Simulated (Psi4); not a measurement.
**N2O (SMILES N#[N+][O-]) at B3LYP/6-31G(d) (Cartesian functions)**

Aim: the energy change on altering one bond length of N2O at B3LYP/6-31G* (Cartesian functions), from 2 runs. 

The results are computed with Psi4 1.11.

**Experimental background.**

NIST CCCBDB quotes, for the gas: dipole moment 0.17 D.

The runs below are set against these values where they give the same quantity.

## 1. The structure to begin with

The species is N2O (3 atoms), meant as a singlet with charge 0. SMILES: `N#[N+][O-]`. The coordinates come from a PBE0-D4/def2-TZVP relaxation.

Bond lengths: N1–N2 1.118 Å, N2–O3 1.174 Å. Angles: N1–N2–O3 180.0°.

## 2. Energy and gradient at B3LYP/6-31G(d) (Cartesian functions)

calc.in

```
memory 1600 MB

molecule molecule1 {
  N     -0.511700     1.001300    -0.167900
  N     -0.008400     0.016500    -0.002800
  O      0.520100    -1.017800     0.170700
  symmetry c1
  no_reorient
  no_com
}

set globals {
  basis                6-31G*
  puream               false
  e_convergence        1e-09
  d_convergence        1e-08
  scf_type             pk
  dft_radial_points    99
  dft_spherical_points 590
}

result, w = gradient('b3lyp', return_wfn=True)
oeprop(w, 'MAYER_INDICES', 'WIBERG_LOWDIN_INDICES', 'MULLIKEN_CHARGES', title='B3LYP')
print_variables()
```

The run is started by

```
$ psi4 calc.in calc.out -n 1
```

calc.out:

```text
[...]
  Running in c1 symmetry.
[...]
  Nuclear repulsion =   61.347861729966482
[...]
  Multiplicity = 1
[...]
  Nalpha       = 11
  Nbeta        = 11
[...]
    Number of basis functions: 45
[...]
   @RKS iter   1:  -184.57127582310528   -1.28523e-01   1.08171e-02 ADIIS/DIIS
[...]
   @RKS iter  10:  -184.65907734605918   -3.80851e-12   2.38255e-09 DIIS
[...]
    Orbital Energies [Eh]
    ---------------------
    Doubly Occupied:
       1A    -19.252309     2A    -14.572220     3A    -14.434085
       4A     -1.257033     5A     -1.097527     6A     -0.601980
       7A     -0.570069     8A     -0.570069     9A     -0.474459
      10A     -0.342511    11A     -0.342511
[...]
  @RKS Final Energy:  -184.65907734605918
   => Energetics <=
    Nuclear Repulsion Energy =             61.3478617299664819
    One-Electron Energy =                -372.0303199460386736
    Two-Electron Energy =                 144.0532254209399241
    DFT Exchange-Correlation Energy =     -18.0298445509269207
    Empirical Dispersion Energy =           0.0000000000000000
    VV10 Nonlocal Energy =                  0.0000000000000000
    Total Energy =                       -184.6590773460591777
[...]
 Multipole Moments:
 ------------------------------------------------------------------------------------
     Multipole            Electronic (a.u.)      Nuclear  (a.u.)        Total (a.u.)
 ------------------------------------------------------------------------------------
 L = 1.  Multiply by 2.5417464519 to convert [e a0] to [Debye]
 Dipole X            :         -0.9759073            0.9828466            0.0069393
 Dipole Y            :          1.9098402           -1.9233633           -0.0135230
 Dipole Z            :         -0.3203382            0.3225762            0.0022380
 Magnitude           :                                                    0.0153634
[...]
  -Total Gradient:
     Atom            X                  Y                   Z
    ------   -----------------  -----------------  -----------------
       1        0.019734947926    -0.038628358422     0.006483000691
       2       -0.005148752492     0.010095098286    -0.001703337415
       3       -0.014586626711     0.028534106562    -0.004779806529
[...]
  Mulliken Charges: (a.u.)
   Center  Symbol    Alpha    Beta     Spin     Total
       1     N     3.56260  3.56260  0.00000 -0.12519
       2     N     3.17886  3.17886  0.00000  0.64228
       3     O     4.25854  4.25854  0.00000 -0.51709
   Total alpha = 11.00000, Total beta = 11.00000, Total charge = -0.00000
  Mayer Bond Indices:
[...]
```

It took 3.6 s on 1 thread of Intel Xeon 6975P-C (Granite Rapids), shared host; peak memory 0.42 GiB.

## 3. The distorted shape, same level

n2o.inp

```
memory 1.6 GB

molecule mol {
  0 1
  N     -1.145919     2.242498    -0.376106
  N     -0.642619     1.257698    -0.211006
  O      0.520100    -1.017800     0.170700
  symmetry c1
  no_reorient
  no_com
}

set {
  basis                6-31G*
  puream               false
  e_convergence        1e-09
  d_convergence        1e-08
  scf_type             pk
  dft_radial_points    99
  dft_spherical_points 590
}

result, w = gradient("b3lyp", return_wfn=True)
oeprop(w, "LOWDIN_CHARGES", "WIBERG_LOWDIN_INDICES", "DIPOLE")
```

The run is started by

```
$ psi4 -n 1 n2o.inp n2o.out
```

n2o.out:

```text
[...]
  Running in c1 symmetry.
[...]
  Nuclear repulsion =   42.663102517428712
[...]
  Multiplicity = 1
[...]
  Nalpha       = 11
  Nbeta        = 11
[...]
    Number of basis functions: 45
[...]
   @RKS iter   1:  -184.45971880772709   -8.54633e-01   5.61183e-03 ADIIS/DIIS
[...]
   @RKS iter  10:  -184.48955766786099   -1.33582e-12   2.93039e-09 DIIS
[...]
    Orbital Energies [Eh]
    ---------------------
    Doubly Occupied:
       1A    -19.274788     2A    -14.477158     3A    -14.472534
       4A     -1.138043     5A     -0.919054     6A     -0.579607
       7A     -0.478982     8A     -0.478982     9A     -0.450661
      10A     -0.334762    11A     -0.334762
[...]
  @RKS Final Energy:  -184.48955766786099
   => Energetics <=
    Nuclear Repulsion Energy =             42.6631025174287117
    One-Electron Energy =                -335.5866618443608900
    Two-Electron Energy =                 126.2784495184783538
    DFT Exchange-Correlation Energy =     -17.8444478594072073
    Empirical Dispersion Energy =           0.0000000000000000
    VV10 Nonlocal Energy =                  0.0000000000000000
    Total Energy =                       -184.4895576678610212
[...]
  -Total Gradient:
     Atom            X                  Y                   Z
    ------   -----------------  -----------------  -----------------
       1       -0.017546620269     0.034332890566    -0.005755673215
       2        0.012357334704    -0.024177036379     0.004051979117
       3        0.005189446005    -0.010156168648     0.001703747097
[...]
 Multipole Moments:
 ------------------------------------------------------------------------------------
     Multipole            Electronic (a.u.)      Nuclear  (a.u.)        Total (a.u.)
 ------------------------------------------------------------------------------------
 L = 1.  Multiply by 2.5417464519 to convert [e a0] to [Debye]
 Dipole X            :         15.6627863          -15.7961564           -0.1333701
 Dipole Y            :        -30.6529729           30.9139768            0.2610039
 Dipole Z            :          5.1419780           -5.1857562           -0.0437782
 Magnitude           :                                                    0.2963565
[...]
```

It took 3.3 s on 1 thread of Intel Xeon 6975P-C (Granite Rapids), shared host; peak memory 0.39 GiB.

## 4. Outcome

At B3LYP/6-31G* (Cartesian functions):

```
                                                         quantity          value
                                        first shape: total energy  -184.65908 Eh
                                       first shape: dipole moment         0.04 D
                                         first shape: HOMO energy       -9.32 eV
                                         first shape: LUMO energy       -0.22 eV
                                       first shape: HOMO–LUMO gap        9.10 eV
                            first shape: largest force on an atom     2.255 eV/Å
                                    distorted shape: total energy  -184.48956 Eh
                                   distorted shape: dipole moment         0.75 D
                                     distorted shape: HOMO energy       -9.11 eV
                                     distorted shape: LUMO energy       -6.80 eV
                                   distorted shape: HOMO–LUMO gap        2.31 eV
                        distorted shape: largest force on an atom     2.005 eV/Å
energy change with the N2–O3 bond stretched from 1.174 to 2.584 Å       4.613 eV
```

What this shows: One bond (distorted shape) is far stretched, which a spin-restricted single reference describes badly; a broken-symmetry solution may lie lower. With the N2–O3 bond stretched from 1.174 to 2.584 Å the energy rises by 4.61 eV (445 kJ/mol). The first shape isn't relaxed at this level, so the change isn't measured from a minimum. A restricted reference can't describe the breaking bond well at this length. The largest force (first shape) is 2.26 eV/Å: the shape isn't a stationary point for this species at this level. The measured dipole moment is 0.17 D (NIST CCCBDB); the computed value is 0.13 D (77 %) too low.
